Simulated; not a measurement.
In plane-wave PAW PBE, Cr in the bcc (W type) structure (Im-3m) relaxes to a = 2.866 Å.

Electronic character: metallic (no gap). The magnetic state found is antiferromagnetic.

An equation-of-state fit gives a bulk modulus of 182 GPa.

Measured, for comparison: a (Å) 2.877 [static lattice; 0 K; as given in H. Levämäki, M. P. J. Punkkinen, K. Kokko et al., Physical Review B (2014), arXiv:1402.3671] against 2.866; B₀ (GPa) 194 [static lattice; 0 K; sources disagree; as given in H. Levämäki, M. P. J. Punkkinen, K. Kokko et al., Physical Review B (2014), arXiv:1402.3671] against 182. The calculation is for a static lattice.

The PBE relaxation kept the symmetry of its start, as lowered by the spin order. The final state is antiferromagnetic, chosen from 4 collinear starts compared on coarse meshes (ties went to the first, and starts can fall back to one state), not a proven ground state. Textbook magnetic order: a spin-density-wave antiferromagnet.

Potentials: the earlier of the program's two PAW sets.
